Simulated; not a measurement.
According to DFT-PBE with PAW potentials, CoSi2 in the fluorite or antifluorite type structure (Fm-3m) relaxes to a = 5.360 Å. Co has 8 nearest neighbours from 2.32 Å (cubic). Its formation energy from the elements is -0.47 eV/atom, with no fitted shifts.

Electronic character: metallic (no gap). The magnetic state found is non-magnetic (starting moments vanished).

An equation-of-state fit gives a bulk modulus of 178 GPa.

Measured, for comparison: a (Å) 5.365 [room temperature; as given in Ganesh Hegde, R. Chris Bowen, Applied Physics Letters (2014), arXiv:1405.1317] against 5.360; ΔH_f (eV/atom) -0.36 [room temperature; 298 K; as given in Amanda Wang, Ryan Kingsbury, Matthew McDermott et al., Scientific Reports (2021), doi:10.1038/s41598-021-94550-5] against -0.47. The calculation is for a static lattice.

The PBE relaxation kept the symmetry of its start. The workflow began spin-polarised and lost its moments. The references are the lowest solids computed at this level, not always the standard phases.

Potentials: the later of the program's two PAW sets.
